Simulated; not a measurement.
2H WSe2

Method: PBE-D3(BJ) (PAW).

Settings: plane-wave cutoff 500 eV, 12×12×4 k mesh (along the axes of the cell as run), Fermi–Dirac smearing 0.05 eV, scalar-relativistic PAW data made under PBE.

Cell (relaxed at this level):

Space group P6₃/mmc (No. 194); a = b = 3.2790 Å, c = 12.7853 Å, α = β = 90.00°, γ = 120.00°

| atom | site | symmetry | x | y | z |
|---|---|---|---|---|---|
| W | 2c | -6m2 | 0.3333 | 0.6667 | 0.2500 |
| Se | 4f | 3m. | 0.6667 | 0.3333 | 0.1183 |

```yaml
equilibrium_volume_per_atom: 19.84 Å³/atom
lattice_parameter_a: 3.279 Å
lattice_parameter_c: 12.785 Å
```

Measured, for comparison: lattice constant a 3.282 Å, lattice parameter c 12.96 Å (300 K, no zero-point or thermal correction; as tabulated in arXiv:1605.07067). Computed (rounded) less measured: lattice constant a -0.1 %, lattice parameter c -1.4 %. A static lattice is as a rule a little smaller and stiffer than an uncorrected measurement, which narrows the difference in the lattice parameter c and would widen misses of the other sign.

Spin–orbit coupling is not included.

Computed values are for the static lattice.

Computing time: roughly 6 core-minutes.

The program is a quantum-chemistry and plane-wave code.
